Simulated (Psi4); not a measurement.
# B3LYP/def2-TZVP run of OCS (carbonyl sulfide)

Aim: the vertical ionisation energy of OCS (carbonyl sulfide) at B3LYP/def2-TZVP, from 2 runs. 

Program for the calculation: Psi4 1.11.

4 further runs of the same task are left out: 1 that didn't finish, 3 set aside as unsound or not needed.

**Measured values to compare with.**

NIST CCCBDB quotes, for the gas: dipole moment 0.71 D.

How close the calculation comes is told below.

**1. The structure to begin with**

OCS has 3 atoms, charge 0, and is taken as a singlet. As SMILES, `O=C=S`. The shape is that of a PBE0-D4/def2-TZVP optimisation.

Bond lengths: O1–C2 1.152 Å, C2–S3 1.558 Å. Angles: O1–C2–S3 180.0°.

**2. The energy at B3LYP/def2-TZVP**

Input file cos.inp:

```
memory 2200 MB

molecule molecule1 {
  0 1
  O      0.921990     0.684410     0.582150
  C      0.096740     0.071800     0.061080
  S     -1.018720    -0.756210    -0.643230
  symmetry c1
}

set basis def2-TZVP
set puream true
set e_convergence 1e-09
set d_convergence 1e-08
set scf_type pk
set dft_radial_points 99
set dft_spherical_points 590

energy("b3lyp")
print_variables()
```

On the command line:

```bash
psi4 -i cos.inp -o cos.out -n 1
```

cos.out:

```text
[...]
  Running in c1 symmetry.
[...]
  Nuclear repulsion =   79.654995893813847
[...]
  Multiplicity = 1
[...]
  Nalpha       = 15
  Nbeta        = 15
[...]
    Number of basis functions: 99
[...]
   @RKS iter   1:  -511.44965520811849   -1.62234e-01   6.88699e-03 ADIIS/DIIS
[...]
   @RKS iter  11:  -511.61941888547949   -3.46745e-12   3.46354e-09 DIIS
[...]
    Orbital Energies [Eh]
    ---------------------
    Doubly Occupied:
       1A    -88.892563     2A    -19.215497     3A    -10.334607
       4A     -7.970377     5A     -5.933347     6A     -5.927378
       7A     -5.927378     8A     -1.150067     9A     -0.828667
      10A     -0.556608    11A     -0.485775    12A     -0.485775
      13A     -0.477904    14A     -0.309148    15A     -0.309148
[...]
  @RKS Final Energy:  -511.61941888547949
   => Energetics <=
    Nuclear Repulsion Energy =             79.6549958938138474
    One-Electron Energy =                -862.0923894619804742
    Two-Electron Energy =                 302.8274403904430869
    DFT Exchange-Correlation Energy =     -32.0094657077559503
    Empirical Dispersion Energy =           0.0000000000000000
    VV10 Nonlocal Energy =                  0.0000000000000000
    Total Energy =                       -511.6194188854794902
[...]
 Multipole Moments:
 ------------------------------------------------------------------------------------
     Multipole            Electronic (a.u.)      Nuclear  (a.u.)        Total (a.u.)
 ------------------------------------------------------------------------------------
 L = 1.  Multiply by 2.5417464519 to convert [e a0] to [Debye]
 Dipole X            :         -0.0000005            0.0000003           -0.0000003
 Dipole Y            :          0.0000002           -0.0000001            0.0000001
 Dipole Z            :         -0.2759190           -0.0192484           -0.2951675
 Magnitude           :                                                    0.2951675
[...]
```

Run time: 11 s. Hardware: 1 thread of AMD EPYC 7B13 (Zen 3), shared host; peak memory 0.8 GiB.

**3. The doublet cation: energy and gradient at UB3LYP/def2-TZVP**

Input file job.json:

```json
{
 "schema_name": "qcschema_input",
 "schema_version": 1,
 "molecule": {
  "schema_name": "qcschema_molecule",
  "schema_version": 2,
  "symbols": ["O", "C", "S"],
  "geometry": [1.74230859, 1.29334746, 1.10010406, 0.18281211, 0.13568234, 0.11542447, -1.9251018, -1.42902979, -1.21552854],
  "molecular_charge": 1,
  "molecular_multiplicity": 2,
  "fix_symmetry": "c1",
  "fix_com": true,
  "fix_orientation": true
 },
 "driver": "gradient",
 "model": {
  "method": "b3lyp",
  "basis": "def2-TZVP"
 },
 "keywords": {
  "reference": "uks",
  "puream": true,
  "e_convergence": 1e-09,
  "d_convergence": 1e-08,
  "scf_type": "pk",
  "dft_radial_points": 99,
  "dft_spherical_points": 590,
  "maxiter": 100
 }
}
```

On the command line:

```bash
psi4 --qcschema job.json -n 1 --memory 2200MB
```

stdout:

```text
[...]
  Running in c1 symmetry.
[...]
  Nuclear repulsion =   79.654995880865272
[...]
  Multiplicity = 2
[...]
  Nalpha       = 15
  Nbeta        = 14
[...]
    Number of basis functions: 99
[...]
   @UKS iter   1:  -511.07539838203041    2.12022e-01   5.76812e-03 ADIIS/DIIS
[...]
   @UKS iter  14:  -511.20451401206270   -3.97904e-12   2.48729e-09 DIIS
[...]
   @S^2 Observed:                7.625312081E-01
[...]
    Orbital Energies [Eh]
    ---------------------
    Alpha Occupied:
       1A    -89.251773     2A    -19.534382     3A    -10.628877
       4A     -8.323755     5A     -6.292419     6A     -6.283990
       7A     -6.276356     8A     -1.448131     9A     -1.160684
      10A     -0.846228    11A     -0.787158    12A     -0.785284
      13A     -0.770684    14A     -0.647667    15A     -0.611775
    Alpha Virtual:
      16A     -0.338328    17A     -0.322135    18A     -0.241699
      19A     -0.164278    20A     -0.061095    21A     -0.027182
      22A     -0.018793    23A      0.002754    24A      0.003893
      25A      0.036890    26A      0.051593    27A      0.051678
[...]
  @UKS Final Energy:  -511.20451401206270
   => Energetics <=
    Nuclear Repulsion Energy =             79.6549958808652718
    One-Electron Energy =                -852.5715378191440550
    Two-Electron Energy =                 293.4453243928641655
    DFT Exchange-Correlation Energy =     -31.7332964666480599
    Empirical Dispersion Energy =           0.0000000000000000
    VV10 Nonlocal Energy =                  0.0000000000000000
    Total Energy =                       -511.2045140120627025
[...]
 Multipole Moments:
 ------------------------------------------------------------------------------------
     Multipole            Electronic (a.u.)      Nuclear  (a.u.)        Total (a.u.)
 ------------------------------------------------------------------------------------
 L = 1.  Multiply by 2.5417464519 to convert [e a0] to [Debye]
 Dipole X            :         14.7381099          -15.7662874           -1.0281775
 Dipole Y            :         10.9403619          -11.7036029           -0.7632410
 Dipole Z            :          9.3058736           -9.9550773           -0.6492037
 Magnitude           :                                                    1.4356711
[...]
  -Total Gradient:
     Atom            X                  Y                   Z
    ------   -----------------  -----------------  -----------------
       1        0.022353082981     0.016594328112     0.014113960710
       2       -0.054935313974    -0.040780907516    -0.034686653829
       3        0.032582276108     0.024186612766     0.020572721607
[...]
```

The result, in JSON:

```text
{
 "driver": "gradient",
 "model": {
  "method": "b3lyp",
  "basis": "def2-TZVP"
 },
 "success": true,
 "return_result": [0.022353082981119488, 0.016594328112431167, 0.014113960709921936, -0.05493531397445919, -0.040780907515667625, -0.034686653828781944, 0.03258227610771172, 0.024186612766206317, 0.02057272160664969],
 "properties": {
  "calcinfo_nbasis": 99,
  "calcinfo_nmo": 99,
  "calcinfo_nalpha": 15,
  "calcinfo_nbeta": 14,
  "calcinfo_natom": 3,
  "nuclear_repulsion_energy": 79.65499588086527,
  "return_energy": -511.2045140120627,
  "return_gradient": [0.022353082981119488, 0.016594328112431167, 0.014113960709921936, -0.05493531397445919, -0.040780907515667625, -0.034686653828781944, 0.03258227610771172, 0.024186612766206317, 0.02057272160664969],
  "scf_one_electron_energy": -852.571537819144,
  "scf_two_electron_energy": 293.44532439286417,
  "scf_xc_energy": -31.73329646664806,
  "scf_dipole_moment": [-1.028177520763835, -0.7632410414700939, -0.6492037238791895],
  "scf_total_energy": -511.2045140120627,
  "scf_total_gradient": [0.022353082981119488, 0.016594328112431167, 0.014113960709921936, -0.05493531397445919, -0.040780907515667625, -0.034686653828781944, 0.03258227610771172, 0.024186612766206317, 0.02057272160664969],
  "scf_iterations": 14
 }
}
```

Wall time 22 s (1 thread of AMD EPYC 7B13 (Zen 3), shared host); peak memory 0.8 GiB.

**4. What came out**

At B3LYP/def2-TZVP:

```
                                          quantity          value
                         singlet OCS: total energy  -511.61942 Eh
                        singlet OCS: dipole moment         0.75 D
                          singlet OCS: HOMO energy       -8.41 eV
                          singlet OCS: LUMO energy       -1.06 eV
                        singlet OCS: HOMO–LUMO gap        7.35 eV
                      doublet cation: total energy  -511.20451 Eh
doublet cation: HOMO energy (highest over α and β)      -16.32 eV
 doublet cation: LUMO energy (lowest over α and β)      -14.17 eV
                              doublet cation: ⟨S²⟩          0.763
          doublet cation: largest force on an atom     3.944 eV/Å
vertical ionisation energy (to the doublet cation)      11.290 eV
```

In words: Removing an electron at fixed nuclei costs 11.29 eV (260 kcal/mol). The negative HOMO energy of the first species, 8.41 eV, lies 2.88 eV below that difference. At B3LYP/def2-TZVP: Experiment gives 0.71 D for the dipole moment (NIST CCCBDB), so the computed value is 0.04 D (6 %) too high.
